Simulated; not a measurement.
InAs:
```cif
data_As4In4
_chemical_formula_sum 'As4 In4'
_space_group_name_H-M_alt 'F-43m'
_space_group_IT_number 216
_space_group_name_Hall 'F -4 2 3'
_cell_length_a 6.18646
_cell_length_b 6.18646
_cell_length_c 6.18646
_cell_angle_alpha 90.000
_cell_angle_beta 90.000
_cell_angle_gamma 90.000
loop_
_atom_site_label
_atom_site_type_symbol
_atom_site_symmetry_multiplicity
_atom_site_Wyckoff_symbol
_atom_site_fract_x
_atom_site_fract_y
_atom_site_fract_z
_atom_site_occupancy
As1 As 4 c 0.25000 0.25000 0.25000 1
In1 In 4 a 0.00000 0.00000 0.00000 1
```
(The calculation used a cell of 2 atoms; values per cell refer to that cell.)

Relaxed with PBE.

Question: Decompose the optical modes at the zone centre into irreducible representations, and say which are infrared and Raman allowed.

Answer: Point group -43m: Γ_opt = T2. Infrared: T2. Raman: T2.

Question: Assign frequencies (DFPT, PBE (plane waves, PAW)).

Answer: T2 199 cm⁻¹.

Symmetry was held in the PBE relaxation; phonons on a q-mesh show no instability. The measured gap is 0.44 eV (E0, Γ; static lattice; as given in arXiv:2302.06325), which this level misses. As this level gives no gap, phonon frequencies hold no LO–TO term and depend on the k-mesh and smearing (Fermi–Dirac, 0.1 eV here).

Potentials: the later of the program's two PAW sets.
